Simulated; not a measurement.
According to PBEsol (plane waves, PAW), Au in the fcc (Cu type) structure (Fm-3m) relaxes to a = 4.082 Å. Au has 12 nearest neighbours from 2.89 Å (cuboctahedral).

Electronic character: metallic (no gap).

Measured, for comparison: a (Å) 4.062 [static lattice; 0 K; as given in Daniel Mejia-Rodriguez, S. B. Trickey, Physical review. B. (2018), arXiv:1807.09216] against 4.082. The calculation is for a static lattice.

Symmetry was held in the PBEsol relaxation. Spin–orbit coupling is left out wherever it is not named.

Potentials: the earlier of the program's two PAW sets. The files were generated under PBE; for other functionals the program regenerates the frozen cores, and for LDA and PBEsol the local potential too.
